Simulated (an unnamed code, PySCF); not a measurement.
# PBE against other levels and measurement: rock-salt MgSe

Programs: unnamed code, PySCF.

### Question
For which of these properties of rock-salt MgSe does PBE miss the measurement, in which direction and by how much: lattice constant a, formation enthalpy?

### Answer
PBE is well off the measurement for the lattice constant a (+0.88 %); formation enthalpy (+0.279 eV/atom, at least halved by r²SCAN, HSE06, PBE0).

```csv
property,PBE,LDA,r²SCAN,HSE06,PBE0,reference,PBE less reference
equilibrium lattice constant a (Å),5.508,5.391,5.472,5.465,5.466,5.46*,+0.88 %
bulk modulus B0 (GPa),60.6,69.1,66.2,66.3,66.4,–,–
cohesive energy (eV/atom),3.22,3.94,3.58,3.36,3.36,–,–
"band gap (eV), at the measured cell, all with SOC",1.68 (indirect),1.51,2.35,2.52,3.20,–,–
zone-centre TO phonon frequency (cm⁻¹),172,196,183,181,181,–,–
LO(Γ) frequency (cm⁻¹),298,312,315,–,–,–,–
elastic constant C11 (GPa),114,136,125,125,125,–,–
elastic constant C44 (GPa),42.3,45.7,48.4,46.4,46.5,–,–
Voigt–Reuss–Hill shear modulus (GPa),41.4,47.3,46.5,45.4,45.4,–,–
formation enthalpy (eV/atom),-1.241,-1.293,-1.462,-1.402,-1.415,-1.52*,+0.279 eV/atom
"Γ–Γ gap (eV), at the measured cell, all with SOC",2.44,2.20,3.35,3.42,4.07,–,–
```

Where no measured value is used, PBE differs from HSE06 by -8.6 % in the bulk modulus; from HSE06 by -0.14 eV/atom in the cohesive energy; from HSE06 by -0.84 eV in the band gap; from HSE06 by -5.0 % in the zone-centre TO phonon frequency; from r²SCAN by -5.4 % in the zone-centre LO phonon frequency; from HSE06 by -8.8 % in the elastic constant C11; from HSE06 by -8.8 % in the elastic constant C44; from HSE06 by -8.8 % in the Voigt–Reuss–Hill shear modulus; from HSE06 by -0.98 eV in the direct gap at Γ.

A star marks values at room or unstated temperature without corrections; heat and zero-point motion as a rule enlarge cells and lower moduli and gaps.

Called well off beyond 0.250 eV/atom for the formation enthalpy (bounds picked here from the quality of each reference); against an uncorrected reference the lattice constant a is called beyond 0.5 % where a correction would as a rule widen the miss, else beyond 3 %.

Differences are worked out from the printed values.

The references are measured values: lattice constant a room temperature, formation enthalpy room temperature.

Unless a row names a cell, each level is at its own relaxed cell.

Density-functional gaps are differences of (generalised) Kohn–Sham levels.

Caveat: the formation enthalpy also rests on metallic Mg, where exact exchange is sensitive to the k mesh and can open a false gap; MgSe itself is gapped at every level here. The unnamed code's density-functional and Hartree–Fock values are scalar-relativistic unless marked +SOC, with PAW data made under PBE.

References as tabulated in Lucero et al. (2012), arXiv:1111.4515; Zhang et al. (2018), doi:10.1038/s41524-018-0065-z.
